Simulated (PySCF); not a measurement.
# NH: bond curves at several levels of theory

One job finds the state of NH, follows it along the bond with each method and fits the curves.

Computed with PySCF 2.14.0. Level: H pcseg-2, N pcseg-2, no relativity.

## (1) Set-up

The job is set up so:

```yaml
atoms: H, N
charge: 0
basis: H pcseg-2, N pcseg-2
Hamiltonian: no relativity
basis_functions: 44
electrons_treated: 8
masses_in_u: 1.0078, 14.0031
levels: PBE0, PBE, r²SCAN, B97-3, M06-2X, M06, HSE06, HF, MP2, SCS-MP2, CCSD, CCSD(T)
grid: 80 radial by 434 angular points
occupations: held fixed by the projection of orbital angular momentum
dissociation_limit: H + N, each in its ground configuration
starting_distance_in_angstrom: 0.975
values_of_2S_to_try: 0, 2, 4
```

On the command line:

```
OMP_NUM_THREADS=1 python dia.py task.json out
```

After this run come: PBE0 along the bond; Higher solutions at PBE0; PBE (GGA); r²SCAN (meta-GGA); B97-3 (global hybrid GGA); M06-2X; M06; HSE06; UHF (mean field); MP2 and coupled cluster.

What does the calculation give? Wanted: for each run, Re; ωe; De; μ.

**Answer**, as computed:

Lowest PBE0 solution found, without spin–orbit coupling: ³Σ⁻ (triplet), unpaired electrons π ↑↑. State 2 has its PBE0 minimum 0.60 eV higher, as a spin-mixed determinant (⟨S²⟩ = 1.00), so this is no gap between pure states. The other levels ran on the lowest alone.

```
      level   Re (Å)  ωe (cm⁻¹)  De (eV)  μ (D)
        UHF    1.020       3514     2.22  -1.71
    UHF-MP2    1.030       3408     3.33    n/a
UHF-SCS-MP2    1.030       3402     3.48    n/a
   UHF-CCSD    1.035       3309     3.42    n/a
UHF-CCSD(T)    1.038       3282     3.46    n/a
        PBE    1.051       3168     3.82  -1.56
     r²SCAN    1.040       3253     3.65  -1.60
       PBE0    1.038       3310     3.68  -1.61
      B97-3    1.038       3300     3.66  -1.60
        M06    1.037       3142     3.55  -1.63
      HSE06    1.038       3310     3.68  -1.61
     M06-2X    1.035       3305     3.59  -1.61
   measured  1.03621    3282.27      n/a    n/a
```

De is counted to H + N in their ground configurations. A positive dipole means H(−)N(+).

Measured values: Huber and Herzberg, Constants of Diatomic Molecules, 1979.

Differences from the measured constants:

```csv
level,Re (mÅ),ωe (%)
UHF,-16,+7.1
UHF-MP2,-7,+3.8
UHF-SCS-MP2,-6,+3.7
UHF-CCSD,-1,+0.8
UHF-CCSD(T),+1,0.0
PBE,+14,-3.5
r²SCAN,+4,-0.9
PBE0,+2,+0.8
B97-3,+2,+0.6
M06,+1,-4.3
HSE06,+1,+0.8
M06-2X,-1,+0.7
```

What this shows: Judged by the measured constants: best bond length UHF-CCSD and UHF-CCSD(T) and M06 (1 mÅ off), worst UHF (-16 mÅ); best wavenumber UHF-CCSD(T) (0.0 %), worst UHF (+7.1 %). Hartree–Fock falls on the short and stiff side, its usual fault. PBE has the long and soft bond that GGAs tend to give. Of the levels with a De here, UHF gives the least (2.22 eV) and PBE the most (3.82 eV).

Correlated steps freeze 1 core orbital.

**Sources of the measured values.**

Huber and Herzberg, Constants of Diatomic Molecules, 1979 reports, for the gas: bond length Re 1.03621 Å; harmonic wavenumber ωe 3282.27 cm⁻¹.
